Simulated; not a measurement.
fcc Cu, treated with LDA (plane waves, PAW).

Run with plane-wave cutoff 520 eV, 30×30×30 k mesh, Fermi–Dirac smearing of the program's default width, no spin polarisation, scalar-relativistic PAW data made under PBE.

Computed at the level's own relaxed cell.

```
CELL_PARAMETERS angstrom
      0.00000     1.75902     1.75902
      1.75902     0.00000     1.75902
      1.75902     1.75902     0.00000
ATOMIC_POSITIONS crystal
  Cu 0.00000 0.00000 0.00000
```

Task: Give the elastic tensor (Voigt notation, GPa, ions relaxed, in the Cartesian axes of the cell as printed).

Result: 
```
  235.1   165.9   165.9     0.0     0.0     0.0
  165.9   235.1   165.9     0.0     0.0     0.0
  165.9   165.9   235.1     0.0     0.0     0.0
    0.0     0.0     0.0   102.4     0.0     0.0
    0.0     0.0     0.0     0.0   102.4     0.0
    0.0     0.0     0.0     0.0     0.0   102.4
```

Measured, for comparison: elastic constant C11 176 GPa, elastic constant C12 125 GPa, elastic constant C44 81.8 GPa (0 K, extrapolated to 0 K; zero-point effects included; as tabulated in Malica and Corso (2021), arXiv:2109.00459). Computed less measured: elastic constant C11 +34 %, elastic constant C12 +33 %, elastic constant C44 +25 %.
